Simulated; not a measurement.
# Data sheet: YCu (DFT)

YCu:
```cif
data_CuY
_chemical_formula_sum 'Y1 Cu1'
_space_group_name_H-M_alt 'P 1'
_space_group_IT_number 1
_cell_length_a 3.42446
_cell_length_b 3.42446
_cell_length_c 3.42446
_cell_angle_alpha 90.000
_cell_angle_beta 90.000
_cell_angle_gamma 90.000
loop_
_space_group_symop_operation_xyz
  'x, y, z'
loop_
_atom_site_label
_atom_site_type_symbol
_atom_site_fract_x
_atom_site_fract_y
_atom_site_fract_z
_atom_site_occupancy
Y1 Y 0.00000 0.00000 0.00000 1
Cu1 Cu 0.50000 0.50000 0.50000 1
```

Space group Pm-3m (No. 221), CsCl type; conventional cell a = 3.424 Å, b = 3.424 Å, c = 3.424 Å, α = 90.00°, β = 90.00°, γ = 90.00°.

Method: PBEsol (plane waves, PAW). Structure relaxed to zero pressure with the same functional. Other levels are named where they apply.

### Cell and energy

```
Quantity                                                       Value
-----------------------------------------------------  -------------
Volume per atom                                             20.08 Å³
Density                                                   6.30 g/cm³
Formation energy from the elements (no fitted shifts)  -0.22 eV/atom
```

### Electronic structure

```
Quantity                                                                    Result
------------------------------------  --------------------------------------------
Electronic character                                             metallic (no gap)
Density of states at the Fermi level  0.56 states/eV per atom (mean over ±0.08 eV)
Gap with spin–orbit coupling                                       none (metallic)
```

### Mechanics

```
Quantity                                                                      Result
--------------------------------------------  --------------------------------------
Bulk modulus (Birch–Murnaghan fit)                                          78.1 GPa
Pressure derivative B′                                                           4.1
Elastic constants (relaxed ions, GPa)              C11 = 125, C12 = 54.8, C44 = 40.0
Mechanical stability                          stable (all eigenvalues of C positive)
Hill bulk and shear moduli                                         78.2 and 38.0 GPa
Young's modulus                                                             98.0 GPa
Poisson's ratio                                                                 0.29
Debye temperature from the elastic constants                                   300 K
```

### Phonons

```
Item                                            Value
-----------------------------  ----------------------
Highest zone-centre frequency                18.2 meV
Zone-centre stability          no imaginary mode at Γ
```

Measured values beside these (the calculation is for a static lattice, so differences also hold thermal and zero-point effects unless the basis says static lattice):

| quantity | measured | PBEsol | basis and source |
|---|---|---|---|
| C11 (GPa) | 113 | 125 | room temperature; 300 K; as given in arXiv:1104.5143 |
| C12 (GPa) | 48.4 | 54.8 | room temperature; 300 K; as given in arXiv:1104.5143 |
| C44 (GPa) | 32.3 | 40.0 | room temperature; 300 K; as given in arXiv:1104.5143 |

The workflow started from a Materials Project entry (that database holds measured and hypothetical structures alike); the Crystallography Open Database copy checked does not list it. With Y and Cu taken as one species the cell has the higher symmetry Im-3m, so it may be an ordered model of a mixed-site phase. Whether it is the stable phase at ambient conditions was not checked. The PBEsol relaxation kept the symmetry of its start. The run is not spin-polarised. As this level gives no gap, shear constants depend on the k-mesh and smearing (Fermi–Dirac, 0.1 eV here). As this level gives no gap, phonon frequencies hold no LO–TO term and depend on the k-mesh and smearing (Fermi–Dirac, 0.1 eV here). The references are the lowest solids computed at this level, not always the standard phases. Scalar-relativistic: spin–orbit coupling is off unless named, which matters more the heavier the elements.

Potentials: the later of the program's two PAW sets.
